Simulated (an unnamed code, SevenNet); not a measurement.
**Zinc-blende InSb: properties by level of theory**

Reference values: lattice constant a 6.468 Å (measured, static lattice: zero-point anharmonic expansion removed; as tabulated in Mejia-Rodriguez and Trickey (2018), arXiv:1807.09216); formation enthalpy -0.16 eV/atom (measured, 298 K, not corrected to a static lattice; as tabulated in Zhang et al. (2018), doi:10.1038/s41524-018-0065-z).

```json
[
 {"level (code)": "SevenNet-l3i5 (SevenNet)", "equilibrium lattice constant a (Å)": "6.644", "formation enthalpy (eV/atom)": "-0.113"},
 {"level (code)": "PBEsol (unnamed code)", "equilibrium lattice constant a (Å)": "6.519", "formation enthalpy (eV/atom)": "-0.078"},
 {"level (code)": "PBE-D3(BJ) (unnamed code)", "equilibrium lattice constant a (Å)": "6.545", "formation enthalpy (eV/atom)": "-0.043"},
 {"level (code)": "r²SCAN (unnamed code)", "equilibrium lattice constant a (Å)": "6.556", "formation enthalpy (eV/atom)": "-0.248"},
 {"level (code)": "PBE0 (unnamed code)", "equilibrium lattice constant a (Å)": "(withheld)", "formation enthalpy (eV/atom)": "-0.249"}
]
```

Problem. Fill in the missing entries.

Solution. 
- PBE0 (unnamed code), equilibrium lattice constant a (Å): 6.538

Differences from the reference values (errors of the level alone only where the reference is corrected to a static lattice):

| level | lattice constant a (%) | formation enthalpy (eV/atom) |
|---|---|---|
| SevenNet-l3i5 | +2.72 | +0.047 |
| PBEsol | +0.79 | +0.082 |
| PBE-D3(BJ) | +1.19 | +0.117 |
| r²SCAN | +1.36 | -0.088 |
| PBE0 | +1.08 | -0.089 |

Nearest: lattice constant a, PBEsol; formation enthalpy, SevenNet-l3i5 (against a 298 K value).

Machine-learned potentials (SevenNet-l3i5) are trained on DFT data, which may include these solids.

The unnamed code's density-functional and Hartree–Fock values are scalar-relativistic unless marked +SOC, with PAW data made under PBE.

Differences are worked out from the printed values.

Computed values are for the static lattice.
